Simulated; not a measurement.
# AlH₃+ (doublet): wave-function methods side by side at distance Al1–H3 = 3.411 Å, cc-pVDZ, part 2 of 2

Gaussian basis; cc-pVDZ, core rule «outside noble gas», up to 5 orbitals frozen. The steps go on from the part before.

## 8. CCSDT(Q) on UHF

The input, in.yaml:

```yaml
crystal:
  periodic: [false, false, false]
  atoms:
    - {symbol: Al, position_ang: [0.000000, 0.050408, -0.061800]}
    - {symbol: H, position_ang: [0.000000, 0.219450, -1.612998]}
    - {symbol: H, position_ang: [0.000000, 0.419937, 3.329124]}
    - {symbol: H, position_ang: [0.000000, -1.988764, -0.061800]}
basis:
  gaussian: {orbitals: cc-pVDZ}
total_charge: 1
magnetization: {spin_polarized: true, initial_magnetization: 1}
correlation: {method: ccsdt_q, electrons: outside_noble_gas}
```

Run with:

```console
$ dft run in.yaml --threads 1 --pin off --events-out ev --progress --plain --max-ram 2393MiB
```

The log of the run, shortened:

```text
Functional definition: HF
  name "HF"
  cite "Fock, Z. Phys. 61, 126 (1930) doi:10.1007/BF01340294"
  parent pbe
[...]
583 factors; integrals over basis functions are off by at most 2.4e-7 eV
[...]
mean field -6617.81603127 eV, -243.2002534325 hartree, gradient 9.4e-6 eV, S^2 1.485355; 15 other end points of the search recorded, 0 dependent functions left out
determinant -6617.81603127 eV, -243.2002534325 hartree, with singles and doubles -6619.42858223 eV, -243.2595135870 hartree
determinant -6617.74012160 eV, -243.1974638036 hartree, with singles and doubles -6619.38723168 eV, -243.2579939825 hartree
determinant -6617.36477647 eV, -243.1836701243 hartree, with singles and doubles -6618.60252301 eV, -243.2291564705 hartree
determinant -6615.97021148 eV, -243.1324208063 hartree, with singles and doubles -6617.89075223 eV, -243.2029993769 hartree
[...]
determinant -6617.74012160 eV, -243.1974638036 hartree, with singles and doubles -6619.52738031 eV, -243.2631443497 hartree
determinant -6617.21850294 eV, -243.1782946711 hartree, with singles and doubles -6619.59381787 eV, -243.2655858850 hartree
determinant -6614.99789415 eV, -243.0966888034 hartree, with singles and doubles -6618.49495448 eV, -243.2252034002 hartree
5 core orbitals not correlated: weight in the atoms' cores, before any rotation towards them, 1.000 or more for the frozen orbitals, at most 0.000 for the correlated occupied ones
reference -6617.81603127 eV, -243.2002534325 hartree; 3, 2 occupied and 25, 26 virtual orbitals, 583 factors
second order -0.96515968 eV of doubles, -0.00000000 eV of singles
cycle   1  -1.22784866 eV  change   -2.6e-1 eV  update   5.9e-2
[...]
cycle  34  -1.82133047 eV  change    3.6e-7 eV  update   2.1e-7
perturbative correction -0.00417212 eV, -0.0001533224 hartree
Total energy: -6619.64153386 eV, -243.2673394150 hartree
```

Run time: 6 s. Hardware: 1 thread of Arm Neoverse V1, shared host.

From the report: ⟨S²⟩ of the determinant 1.485 (pure doublet: 0.75); correlation -1.8255 eV; T1 0.163; largest double amplitude 0.20. The determinant is far from a pure spin state, so its energy mixes those of several spin states (harmless only where they are near-degenerate, as at dissociation).

## 9. CASSCF and MRCISD+Q, 3 electrons in 3 orbitals

Changes to in.yaml since step 8:

```diff
@@ -10,3 +10,3 @@
 total_charge: 1
-magnetization: {spin_polarized: true, initial_magnetization: 1}
-correlation: {method: ccsdt_q, electrons: outside_noble_gas}
+magnetization: {spin_polarized: false, initial_magnetization: 1}
+correlation: {method: fic_mrcisd_q, electrons: outside_noble_gas, active_space: {window: {electrons: 3, orbitals: 3}}}
```

Launched as before.

The log of the run, shortened:

```text
Functional definition: HF
  name "HF"
  cite "Fock, Z. Phys. 61, 126 (1930) doi:10.1007/BF01340294"
  parent pbe
[...]
308 factors; integrals over basis functions are off by at most 1.6e-3 eV
[...]
mean field -6617.21878749 eV, -243.1783051284 hartree, gradient 1.7e-6 eV, S^2 0.750000; 1 other end points of the search recorded, 0 dependent functions left out
reference -6617.21878749 eV, -243.1783051284 hartree; 8, 7 occupied and 25, 26 virtual orbitals, 308 factors
state -6618.28795051 eV, -243.2175961446 hartree
contracted CI cycle   1: correlation 0.00000000 eV, 0.0000000000 hartree, residual 7.68e0 eV
contracted CI cycle   2: correlation -1.22966907 eV, -0.0451895049 hartree, residual 1.51e0 eV
contracted CI cycle   3: correlation -1.29101392 eV, -0.0474438864 hartree, residual 5.27e-1 eV
contracted CI cycle   4: correlation -1.30217953 eV, -0.0478542151 hartree, residual 2.92e-1 eV
contracted CI cycle   5: correlation -1.30488419 eV, -0.0479536095 hartree, residual 1.26e-1 eV
contracted CI cycle   6: correlation -1.30530114 eV, -0.0479689320 hartree, residual 5.03e-2 eV
contracted CI cycle   7: correlation -1.30535968 eV, -0.0479710833 hartree, residual 1.55e-2 eV
contracted CI cycle   8: correlation -1.30536587 eV, -0.0479713110 hartree, residual 5.91e-3 eV
contracted CI cycle   9: correlation -1.30536679 eV, -0.0479713446 hartree, residual 2.34e-3 eV
contracted CI cycle  10: correlation -1.30536696 eV, -0.0479713508 hartree, residual 9.26e-4 eV
state -6618.28795051 eV, -243.2175961446 hartree; corrected -6619.65274719 eV, -243.2677514974 hartree
Total energy: -6619.65274719 eV, -243.2677514974 hartree
```

Wall time 0.42 s (1 thread of Arm Neoverse V1, shared host).

From the report: 9 determinants; active occupations 1.81, 1.00, 0.19.

## 10. CASSCF and NEVPT2, 3 electrons in 3 orbitals

Changes to in.yaml since step 9:

```diff
@@ -11,2 +11,2 @@
 magnetization: {spin_polarized: false, initial_magnetization: 1}
-correlation: {method: fic_mrcisd_q, electrons: outside_noble_gas, active_space: {window: {electrons: 3, orbitals: 3}}}
+correlation: {method: sc_nevpt2, electrons: outside_noble_gas, active_space: {window: {electrons: 3, orbitals: 3}}}
```

The command is unchanged.

The log of the run:

```text
Functional definition: HF
  name "HF"
  cite "Fock, Z. Phys. 61, 126 (1930) doi:10.1007/BF01340294"
  parent pbe
  exchange = exact_x
  correlation = 0
308 factors; integrals over basis functions are off by at most 1.6e-3 eV
mean field evaluation 1: about -6614.5159 eV, gradient 1.0e1 eV
mean field evaluation 2: about -6614.5159 eV, gradient 1.0e1 eV
mean field evaluation 4: about -6617.0383 eV, gradient 3.0e0 eV
mean field evaluation 8: about -6617.2175 eV, gradient 2.7e-1 eV
mean field evaluation 16: about -6617.2192 eV, gradient 9.0e-2 eV
mean field -6617.21878749 eV, -243.1783051284 hartree, gradient 1.7e-6 eV, S^2 0.750000; 1 other end points of the search recorded, 0 dependent functions left out
reference -6617.21878749 eV, -243.1783051284 hartree; 8, 7 occupied and 25, 26 virtual orbitals, 308 factors
state -6618.28795051 eV, -243.2175961446 hartree
state -6618.28795051 eV, -243.2175961446 hartree; corrected -6619.20328948 eV, -243.2512342311 hartree
Total energy: -6619.20328948 eV, -243.2512342311 hartree
```

Run time: 0.27 s. Hardware: 1 thread of Arm Neoverse V1, shared host.

From the report: 9 determinants; active occupations 1.81, 1.00, 0.19.

## 11. Full CI

Changes to in.yaml since step 10:

```diff
@@ -11,2 +11,2 @@
 magnetization: {spin_polarized: false, initial_magnetization: 1}
-correlation: {method: sc_nevpt2, electrons: outside_noble_gas, active_space: {window: {electrons: 3, orbitals: 3}}}
+correlation: {method: fci, electrons: outside_noble_gas}
```

Launched as before.

The log of the run, shortened:

```text
Functional definition: HF
  name "HF"
  cite "Fock, Z. Phys. 61, 126 (1930) doi:10.1007/BF01340294"
  parent pbe
[...]
583 factors; integrals over basis functions are off by at most 2.4e-7 eV
[...]
mean field -6617.21879584 eV, -243.1783054350 hartree, gradient 1.7e-6 eV, S^2 0.750000; 1 other end points of the search recorded, 0 dependent functions left out
[...]
unrestricted determinant -6617.81603127 eV, -243.2002534325 hartree, S^2 1.4854
5 core orbitals not correlated: weight in the atoms' cores, before any rotation towards them, 1.000 or more for the frozen orbitals, at most 0.000 for the correlated occupied ones
reference -6617.21879584 eV, -243.1783054350 hartree; 3, 2 occupied and 25, 26 virtual orbitals, 583 factors
state -6619.64098476 eV, -243.2673192363 hartree
Total energy: -6619.64098476 eV, -243.2673192363 hartree
```

It took 4.1 s on 1 thread of Arm Neoverse V1, shared host.

From the report: 630,336 determinants, symmetry A'.

## 12. Natural occupations

Natural occupations of the FCI state about the gap (report; correlated orbitals 1 to 10): 1.939, 1.813, 1.001, 0.171, 0.030, 0.013, 0.011, 0.005, 0.005, 0.005. The count of effectively unpaired electrons, Σ n²(2 − n)², is 1.23; a single determinant of this spin has 1.

## 13. All levels against the top one

The yardstick is full CI for this spin, exact in this basis with these frozen cores. Rows without a time come out of other runs: HF, MP2 and CCSD of CCSD(T), CCSDT of CCSDT(Q), CASSCF and MRCISD of the multireference runs.

```tsv
method	energy from the lowest RHF (kJ/mol)	from FCI (kJ/mol)	time
RHF	0.0	+233.7	
UHF	-57.6	+176.1	
RMP2	-155.1	+78.6	
UMP2	-150.7	+83.0	
CISD	-219.1	+14.6	0.39 s
RCCSD	-227.3	+6.4	
UCCSD	-223.9	+9.8	
RCCSD(T)	-231.9	+1.8	1.1 s
UCCSD(T)	-229.1	+4.6	1.6 s
BCCD(T)	-231.7	+2.0	1.3 s
RCCSDT	-233.6	+0.1	
UCCSDT	-233.4	+0.3	
RCCSDT(Q)	-233.7	0.0	5.5 s
UCCSDT(Q)	-233.8	-0.1	6 s
CASSCF pair	-103.2	+130.5	
NEVPT2 pair	-191.5	+42.2	0.27 s
MRCISD pair	-229.1	+4.6	
MRCISD+Q pair	-234.8	-1.1	0.42 s
FCI	-233.7	0	4.1 s
```

Among the levels timed on like hardware and quicker than the yardstick, those that no quicker one beats, quickest first: NEVPT2 pair (0.27 s, +42.2 kJ/mol); CISD (0.39 s, +14.6 kJ/mol); MRCISD+Q pair (0.42 s, -1.1 kJ/mol).

## 14. Summary of results

This closing draws on all 2 parts.

| quantity | value |
| --- | --- |
| FCI below the RHF energy | -2.4222 eV |
| RMP2 from FCI | +78.6 kJ/mol |
| UMP2 from FCI | +83.0 kJ/mol |
| RCCSD from FCI | +6.4 kJ/mol |
| RCCSD(T) from FCI | +1.8 kJ/mol |
| UCCSD(T) from FCI | +4.6 kJ/mol |
| RCCSDT(Q) from FCI | 0.0 kJ/mol |
| UCCSDT(Q) from FCI | -0.1 kJ/mol |
| NEVPT2 pair from FCI | +42.2 kJ/mol |
| MRCISD+Q pair from FCI | -1.1 kJ/mol |
| levels within 1 kcal/mol (43 meV) | RCCSD(T), BCCD(T), RCCSDT, UCCSDT, RCCSDT(Q), UCCSDT(Q), MRCISD+Q pair |
| T1 diagnostic | 0.040 |
| effectively unpaired electrons | 1.23 |

In words: RCCSD(T) lands +1.8 kJ/mol from the yardstick (0.8 % of the correlation energy). CCSD(T) misses by +1.8 kJ/mol on the restricted determinant and by +4.6 kJ/mol on the unrestricted one; the two need not hold the same state or core. MRCISD+Q pair falls below full CI: the +Q correction isn't variational, and the cores differ from full CI's. The occupations show some static correlation. Of the multireference levels listed MRCISD+Q pair comes nearest in total energy (-1.1 kJ/mol), which doesn't show that its space is the better one. These misses are within one basis, not against nature; the frozen cores of restricted and unrestricted runs differ, which can shift their rows.

For cost: MRCISD+Q pair gets within 1.1 kJ/mol in 0.42 s, where FCI took 4.1 s; the quickest level in the cost chart, NEVPT2 pair, takes 0.27 s and misses by 42.2 kJ/mol.
